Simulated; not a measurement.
# C4H10N2: single points with varied inputs, part 2 of 2

Gaussian basis; the settings change from run to run. Earlier steps stand in the parts before.

## Step 6: B97M-V/def2-mTZVP

This run has charge +1, multiplicity 2, atoms shaken by 0.15 Å.

Input file in.yaml:

```yaml
crystal:
  periodic: [false, false, false]
  atoms:
    - {symbol: C, position_ang: [0.141308, -1.827124, 1.121408]}
    - {symbol: N, position_ang: [-0.603161, -0.800388, 0.438178]}
    - {symbol: C, position_ang: [0.296533, 0.163177, -0.197033]}
    - {symbol: C, position_ang: [1.461524, -0.105400, -0.777398]}
    - {symbol: N, position_ang: [-0.002019, 1.477077, -0.646367]}
    - {symbol: C, position_ang: [-1.675596, 1.491411, -0.204063]}
    - {symbol: H, position_ang: [-0.429634, -2.806124, 1.460043]}
    - {symbol: H, position_ang: [0.192421, -2.525233, 0.031480]}
    - {symbol: H, position_ang: [1.083078, -2.085128, 1.711736]}
    - {symbol: H, position_ang: [1.958854, 0.818235, -1.057848]}
    - {symbol: H, position_ang: [1.511632, -0.976844, -1.318453]}
    - {symbol: H, position_ang: [2.071476, -0.449105, 0.121157]}
    - {symbol: H, position_ang: [0.471481, 2.015211, -1.337838]}
    - {symbol: H, position_ang: [-2.185612, 1.185588, -0.372747]}
    - {symbol: H, position_ang: [-2.146228, 2.882869, -0.103630]}
    - {symbol: H, position_ang: [-1.775199, 1.646769, 0.974358]}
basis:
  gaussian: {orbitals: def2-mTZVP}
total_charge: 1
magnetization: {spin_polarized: true, initial_magnetization: 1}
hamiltonian: {xc: {name: B97M-V}}
```

Launch:

```sh
$ dft run in.yaml --threads 4 --pin off --events-out ev --progress --plain --max-ram 11315MiB
```

The log of the run (excerpt; [...] marks lines left out):

```text
Functional definition: B97M-V
  name "B97M-V"
  cite "Mardirossian & Head-Gordon, J. Chem. Phys. 142, 074111 (2015) doi:10.1063/1.4907719"
  cite "Becke, J. Chem. Phys. 107, 8554 (1997) doi:10.1063/1.475007"
  cite "Vydrov & Van Voorhis, J. Chem. Phys. 133, 244103 (2010) doi:10.1063/1.3521275"
  # Of w^i u^j: cxij and so on, Table III.
[...]
  gx(w, u) = cx00 + cx01*u + cx02*u^2 + (cx10 + cx11*u)*w
  gss(w, u) = css00 + css02*u^2 + css10*w + (css32*w^3 + css42*w^4)*u^2
  gos(w, u) = cos00 + cos01*u + cos03*u^3 + cos10*w + cos32*w^3*u^2
[...]
      + integral(e_c_pw_mod_opposite_spin*gos(b97_w_opposite, b97_u_opposite)) + vv10(b, c)
1452 factors; their error is unknown
[...]
mean field -7265.71680592 eV, -267.0101677377 hartree, gradient 4.0e-5 eV, S^2 0.757020; 0 other end points of the search recorded, 0 dependent functions left out
reference -7265.71687416 eV, -267.0101702457 hartree; 24, 23 occupied and 120, 121 virtual orbitals, 1452 factors
Total energy: -7265.71687416 eV, -267.0101702457 hartree
```

Wall time 3.1 s (4 threads of AMD EPYC 9R45, shared host); peak memory 0.45 GiB.

⟨S²⟩ 0.757.

## Step 7: PBE-QIDH/aug-pcseg-2

Options: coordinates scaled by 1.12, finite nuclei.

Input file in.yaml:

```yaml
crystal:
  periodic: [false, false, false]
  atoms:
    - {symbol: C, position_ang: [0.112909, -2.213959, 0.989347]}
    - {symbol: N, position_ang: [-0.528301, -0.769975, 0.671818]}
    - {symbol: C, position_ang: [0.217119, 0.139454, -0.136775]}
    - {symbol: C, position_ang: [1.714449, -0.178289, -0.836261]}
    - {symbol: N, position_ang: [-0.331610, 1.548055, -0.384554]}
    - {symbol: C, position_ang: [-1.822533, 1.933748, 0.090505]}
    - {symbol: H, position_ang: [-0.682598, -2.872838, 1.642507]}
    - {symbol: H, position_ang: [0.376208, -2.860315, -0.025156]}
    - {symbol: H, position_ang: [1.150182, -2.139281, 1.648633]}
    - {symbol: H, position_ang: [2.142748, 0.774246, -1.469600]}
    - {symbol: H, position_ang: [1.638427, -1.143772, -1.584239]}
    - {symbol: H, position_ang: [2.532264, -0.458584, 0.029778]}
    - {symbol: H, position_ang: [0.091366, 2.103937, -1.265353]}
    - {symbol: H, position_ang: [-2.678781, 1.238248, -0.448018]}
    - {symbol: H, position_ang: [-2.030130, 3.109088, -0.168671]}
    - {symbol: H, position_ang: [-1.927031, 1.765038, 1.295767]}
basis:
  gaussian: {orbitals: aug-pcseg-2, nuclear_model: gaussian}
hamiltonian: {xc: {name: PBE-QIDH}}
```

Launched as before.

The log of the run (excerpt; [...] marks lines left out):

```text
Functional definition: PBE-QIDH
  name "PBE-QIDH"
  cite "Brémond, Sancho-García, Pérez-Jiménez & Adamo, J. Chem. Phys. 141, 031101 (2014) doi:10.1063/1.4890314"
  cite "Perdew, Burke & Ernzerhof, Phys. Rev. Lett. 77, 3865 (1996) doi:10.1103/PhysRevLett.77.3865"
[...]
3045 factors; integrals over basis functions are off by at most 5.4e-4 eV
[...]
mean field -7266.70017197 eV, -267.0463057737 hartree, gradient 3.5e-6 eV, S^2 0.000000; 0 other end points of the search recorded, 0 dependent functions left out
6 core orbitals not correlated: weight in the atoms' cores, before any rotation towards them, 1.000 or more for the frozen orbitals, at most 0.000 for the correlated occupied ones
reference -7266.70019565 eV, -267.0463066439 hartree; 18, 18 occupied and 482, 482 virtual orbitals, 3045 factors
second order -35.42196730 eV of doubles, -0.00000000 eV of singles
Total energy: -7278.50751808 eV, -267.4802177400 hartree
```

Run time: 16 s. Hardware: 4 threads of AMD EPYC 9R45, shared host; peak memory 4.2 GiB.

## Step 8: r2SCAN0/6-31++G**

Options: a grid of angular degree 47, relativity set to scalar, high accuracy.

Input file in.yaml:

```yaml
crystal:
  periodic: [false, false, false]
  atoms:
    - {symbol: C, position_ang: [0.100812, -1.976749, 0.883345]}
    - {symbol: N, position_ang: [-0.471698, -0.687478, 0.599838]}
    - {symbol: C, position_ang: [0.193856, 0.124513, -0.122121]}
    - {symbol: C, position_ang: [1.530758, -0.159187, -0.746661]}
    - {symbol: N, position_ang: [-0.296080, 1.382192, -0.343352]}
    - {symbol: C, position_ang: [-1.627261, 1.726560, 0.080808]}
    - {symbol: H, position_ang: [-0.609462, -2.565034, 1.466524]}
    - {symbol: H, position_ang: [0.335900, -2.553853, -0.022461]}
    - {symbol: H, position_ang: [1.026948, -1.910073, 1.471994]}
    - {symbol: H, position_ang: [1.913168, 0.691291, -1.312142]}
    - {symbol: H, position_ang: [1.462882, -1.021225, -1.414499]}
    - {symbol: H, position_ang: [2.260950, -0.409450, 0.026587]}
    - {symbol: H, position_ang: [0.081577, 1.878515, -1.129779]}
    - {symbol: H, position_ang: [-2.391768, 1.105579, -0.400016]}
    - {symbol: H, position_ang: [-1.812616, 2.775972, -0.150599]}
    - {symbol: H, position_ang: [-1.720564, 1.575927, 1.156935]}
basis:
  gaussian: {orbitals: "6-31++G**", final_grid: {core_spheres: 20, valence_spheres: 16, degree: 47}}
hamiltonian: {xc: {name: r2SCAN0}, pseudopotentials: {relativity: scalar}}
accuracy: high
```

Same command.

The log of the run (excerpt; [...] marks lines left out):

```text
Functional definition: r2SCAN0
  name "r2SCAN0"
  cite "Bursch, Neugebauer, Ehlert & Grimme, J. Chem. Phys. 156, 134105 (2022) doi:10.1063/5.0086040"
  cite "Furness, Kaplan, Ning, Perdew & Sun, J. Phys. Chem. Lett. 11, 8208 (2020) doi:10.1021/acs.jpclett.0c02405"
  cite "Furness, Kaplan, Ning, Perdew & Sun, J. Phys. Chem. Lett. 11, 9248 (2020) doi:10.1021/acs.jpclett.0c03077"
  parent r2scan
[...]
3968 factors; integrals over basis functions are off by at most 8.8e-9 eV
[...]
mean field -7289.24409161 eV, -267.8747795397 hartree, gradient 5.3e-8 eV, S^2 0.000000; 0 other end points of the search recorded, 0 dependent functions left out
reference -7289.24409382 eV, -267.8747796209 hartree; 24, 24 occupied and 150, 150 virtual orbitals, 3968 factors
Total energy: -7289.24409382 eV, -267.8747796209 hartree
Relativity: scalar
```

It took 3 s on 4 threads of AMD EPYC 9R45, shared host; peak memory 1.1 GiB.

## Step 9: BLYP/def2-mTZVP

This run has a point charge of 0.50 e beside it, D4 dispersion, relativity set to scalar.

in.yaml: that of step 8 with these lines changed.

```diff
@@ -20,4 +20,4 @@
 basis:
-  gaussian: {orbitals: "6-31++G**", final_grid: {core_spheres: 20, valence_spheres: 16, degree: 47}}
-hamiltonian: {xc: {name: r2SCAN0}, pseudopotentials: {relativity: scalar}}
-accuracy: high
+  gaussian: {orbitals: def2-mTZVP, point_charges: [{charge: 0.50, position_ang: [6.437, 0.324, -0.405]}]}
+hamiltonian: {xc: {name: BLYP}, dispersion: d4, pseudopotentials: {relativity: scalar}}
+output: {forces: true}
```

Launched as before.

The log of the run (excerpt; [...] marks lines left out):

```text
Functional definition: BLYP
  name "BLYP"
  cite "Becke, Phys. Rev. A 38, 3098 (1988) doi:10.1103/PhysRevA.38.3098"
  cite "Lee, Yang & Parr, Phys. Rev. B 37, 785 (1988) doi:10.1103/PhysRevB.37.785"
[...]
1452 factors; their error is unknown
[...]
mean field -7292.57200275 eV, -267.9970780180 hartree, gradient 3.4e-5 eV, S^2 0.000000; 0 other end points of the search recorded, 0 dependent functions left out
[...]
reference -7292.57244116 eV, -267.9970941294 hartree; 24, 24 occupied and 120, 120 virtual orbitals, 1452 factors
Total energy: -7293.27621716 eV, -268.0229574205 hartree
Relativity: scalar
Atom 0 at     0.100812    -1.976749     0.883345 Å, force     0.028376    -0.373870     0.137948 eV/Å
Atom 1 at    -0.471698    -0.687478     0.599838 Å, force    -0.700834    -0.214949     0.456785 eV/Å
[...]
Atom 6 at    -0.609462    -2.565034     1.466524 Å, force    -0.086999    -0.127981     0.099543 eV/Å
Atom 7 at     0.335900    -2.553853    -0.022461 Å, force     0.047624    -0.164706    -0.157250 eV/Å
Atom 8 at     1.026948    -1.910073     1.471994 Å, force     0.203195    -0.040029     0.151587 eV/Å
Atom 9 at     1.913168     0.691291    -1.312142 Å, force     0.097377     0.153338    -0.143217 eV/Å
Atom 10 at     1.462882    -1.021225    -1.414499 Å, force     0.040581    -0.136588    -0.136982 eV/Å
Atom 11 at     2.260950    -0.409450     0.026587 Å, force     0.163820    -0.066867     0.148039 eV/Å
Atom 12 at     0.081577     1.878515    -1.129779 Å, force     0.142501     0.302856    -0.424702 eV/Å
Atom 13 at    -2.391768     1.105579    -0.400016 Å, force    -0.153069    -0.095733    -0.071828 eV/Å
Atom 14 at    -1.812616     2.775972    -0.150599 Å, force    -0.051807     0.179245    -0.031299 eV/Å
Atom 15 at    -1.720564     1.575927     1.156935 Å, force    -0.050762    -0.003950     0.170148 eV/Å
Dipole moment:     0.150999     0.235096    -0.353161 e Å
```

Run time: 0.75 s. Hardware: 4 threads of AMD EPYC 9R45, shared host.

Largest force 0.864 eV/Å, dipole 2.16 D.

## Step 10: revPBE/aug-cc-pVDZ

Set apart from the defaults: multiplicity 3, relativity set to scalar.

in.yaml: that of step 9 with these lines changed.

```diff
@@ -20,4 +20,4 @@
 basis:
-  gaussian: {orbitals: def2-mTZVP, point_charges: [{charge: 0.50, position_ang: [6.437, 0.324, -0.405]}]}
-hamiltonian: {xc: {name: BLYP}, dispersion: d4, pseudopotentials: {relativity: scalar}}
-output: {forces: true}
+  gaussian: {orbitals: aug-cc-pVDZ}
+magnetization: {spin_polarized: true, initial_magnetization: 2}
+hamiltonian: {xc: {name: revPBE}, pseudopotentials: {relativity: scalar}}
```

Launched as before.

The log of the run (excerpt; [...] marks lines left out):

```text
Functional definition: revPBE
  name "revPBE"
  cite "Zhang & Yang, Phys. Rev. Lett. 80, 890 (1998) doi:10.1103/PhysRevLett.80.890"
  cite "Perdew, Burke & Ernzerhof, Phys. Rev. Lett. 77, 3865 (1996) doi:10.1103/PhysRevLett.77.3865"
[...]
2040 factors; their error is unknown
[...]
mean field -7288.20931819 eV, -267.8367523177 hartree, gradient 6.0e-6 eV, S^2 2.004157; 10 other end points of the search recorded, 0 dependent functions left out
reference -7288.20943220 eV, -267.8367565075 hartree; 25, 23 occupied and 203, 205 virtual orbitals, 2040 factors
Total energy: -7288.20943220 eV, -267.8367565075 hartree
Relativity: scalar
```

Run time: 10 s. Hardware: 4 threads of AMD EPYC 9R45, shared host; peak memory 1.1 GiB.

⟨S²⟩ 2.004.

## Step 11: All runs side by side

```tsv
level	charge	multiplicity	geometry	functions	energy (eV)	time
PBEsol/cc-pVDZ	0	1	relaxed	134	-7251.383	0.95 s
wB97X/aug-cc-pVDZ	0	1	relaxed	228	-7289.908	4.1 s
B97M-V/def2-mTZVP	0	1	shaken	144	-7277.094	2.3 s
PBE/STO-3G	0	1	shaken	40	-7189.846	0.2 s
B97M-V/def2-mTZVP	1	2	shaken	144	-7265.717	3.1 s
PBE-QIDH/aug-pcseg-2	0	1	scaled	506	-7278.508	16 s
r2SCAN0/6-31++G**	0	1	relaxed	174	-7289.244	3 s
BLYP/def2-mTZVP	0	1	relaxed, point charge	144	-7293.276	0.75 s
revPBE/aug-cc-pVDZ	0	3	relaxed	228	-7288.209	10 s
```

## Step 12: Summary of results

What follows sums up all 2 parts.

| quantity | value |
| --- | --- |
| runs | 9 |
| quickest | PBE/STO-3G, 0.2 s |
| slowest | PBE-QIDH/aug-pcseg-2, 16 s |
| spread of total energies, same state and geometry | 38.5 eV |
| dipole, same state and geometry | 2.37 to 2.52 D |

**Reading.** Run time spans a factor of 80, from PBE/STO-3G to PBE-QIDH/aug-pcseg-2. The jobs differ in tasks and options as well as level. Total energies at one charge and spin differ by 39 eV between levels, so only differences within one level mean anything. At the PBE0-D4/def2-TZVP geometry and in the same state, the sound runs without point charges leave forces up to 1.25 eV/Å (PBEsol/cc-pVDZ), against 25.5 eV/Å where the atoms were moved.
